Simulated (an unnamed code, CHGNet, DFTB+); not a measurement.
## How well does each level of theory give the elastic constant C13 of hcp Co?

Reference value: 102 GPa (measured, temperature not stated, not corrected to a static lattice; as tabulated in Steinle-Neumann et al. (1999), arXiv:cond-mat/9904431).

**Question.** What do GFN1-xTB, CHGNet-r²SCAN, LDA, PBE, PBEsol give, and how far is each from the reference?

**Answer.** 
```json
[
 {"level (code)": "GFN1-xTB (DFTB+)", "value (GPa)": "159", "cell (Å³/atom)": "10.35", "difference (%)": "+56"},
 {"level (code)": "CHGNet-r²SCAN (CHGNet)", "value (GPa)": "176", "cell (Å³/atom)": "10.65", "difference (%)": "+73"},
 {"level (code)": "LDA (unnamed code)", "value (GPa)": "150", "cell (Å³/atom)": "10.01", "difference (%)": "+47"},
 {"level (code)": "PBE (unnamed code)", "value (GPa)": "114", "cell (Å³/atom)": "10.86", "difference (%)": "+11.8"},
 {"level (code)": "PBEsol (unnamed code)", "value (GPa)": "132", "cell (Å³/atom)": "10.37", "difference (%)": "+29"}
]
```

Closest of these to the reference: PBE (+11.8 %). CHGNet-r²SCAN (+73 %) misses by most. All 5 levels lie above the reference. Among the three density functionals, C13 rises as the relaxed cell shrinks: LDA has the smallest cell and the largest C13.

The reference has no zero-point or thermal correction, while the calculations are for a static lattice, so the differences are not the levels' errors alone. Spin-polarised runs: LDA (parallel moments), PBE (parallel moments), PBEsol (parallel moments). GFN1-xTB was run without spin polarisation, though hcp Co is ferromagnetic, and the method was fitted mainly to molecules. Each level is taken at its own relaxed cell. The unnamed code's density-functional and Hartree–Fock values are scalar-relativistic unless marked +SOC, with PAW data made under PBE.

Machine-learned potentials (CHGNet-r²SCAN) are trained on DFT data, which may include these solids.

Differences are worked out from the printed values.

The unnamed code is a program for electronic structure.
